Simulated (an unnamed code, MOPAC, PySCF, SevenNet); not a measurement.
# Ladder of methods for the bulk modulus B0 of zinc-blende InAs

Reference value: 58.6 GPa (measured, 0 K value with the zero-point phonon effect removed; as tabulated in Mejia-Rodriguez and Trickey (2018), arXiv:1807.09216).

Q: What do PM6 semi-empirical Hartree-Fock (MOPAC), SevenNet-l3i5, LDA, PBE, PBE-D3(BJ), r²SCAN+SOC, r²SCAN0, Hartree–Fock, MP2 give, and how far is each from the reference?

A: 
```json
[
 {"level (code)": "PM6 semi-empirical Hartree-Fock (MOPAC)", "value (GPa)": "130", "cell (Å³/atom)": "26.68", "error (%)": "+122"},
 {"level (code)": "SevenNet-l3i5", "value (GPa)": "49.1", "cell (Å³/atom)": "29.67", "error (%)": "-16.2"},
 {"level (code)": "LDA (unnamed code)", "value (GPa)": "60.1", "cell (Å³/atom)": "27.35", "error (%)": "+2.6"},
 {"level (code)": "PBE (unnamed code)", "value (GPa)": "48.5", "cell (Å³/atom)": "29.60", "error (%)": "-17.2"},
 {"level (code)": "PBE-D3(BJ) (unnamed code)", "value (GPa)": "53.9", "cell (Å³/atom)": "28.53", "error (%)": "-8.0"},
 {"level (code)": "r²SCAN+SOC (unnamed code)", "value (GPa)": "57.3", "cell (Å³/atom)": "28.48", "error (%)": "-2.2"},
 {"level (code)": "r²SCAN0 (unnamed code)", "value (GPa)": "64.2", "cell (Å³/atom)": "27.89", "error (%)": "+9.6"},
 {"level (code)": "Hartree–Fock (unnamed code)", "value (GPa)": "64.6", "cell (Å³/atom)": "29.43", "error (%)": "+10.2"},
 {"level (code)": "MP2 (PySCF)", "value (GPa)": "59.8 ± 2", "cell (Å³/atom)": "29.14", "error (%)": "+2.0"}
]
```

Once the reference is moved by up to 5.0 % (a margin picked here for doubts on the reference and the settings) and values within 1.7 % count as equal, the nearest can be MP2 (+2.0 %), r²SCAN+SOC (-2.2 %), LDA (+2.6 %) or PBE-D3(BJ) (-8.0 %). Farthest off among them: PM6 semi-empirical Hartree-Fock (MOPAC) (+122 %).

A ± on a computed value is a rough bar: the spread of its extrapolation, a floor set from checks against published values, or a statistical error. The bar on MP2 leaves out pseudopotential, frozen-core and fitting errors, so its closeness to the reference may be partly luck. PM6 semi-empirical Hartree-Fock (MOPAC): the method was fitted mainly to molecules. PM6 semi-empirical Hartree-Fock (MOPAC): the run uses a supercell at the zone centre in place of a k mesh. Each level is taken at its own relaxed cell. Cutoffs and k meshes differ between the levels. The unnamed code's density-functional and Hartree–Fock values are scalar-relativistic unless marked +SOC, with PAW data made under PBE.

Machine-learned potentials (SevenNet-l3i5) are trained on DFT data: a solid inside that data is no test of them.

Differences are worked out from the printed values.

The unnamed code is a quantum-chemistry and plane-wave program.
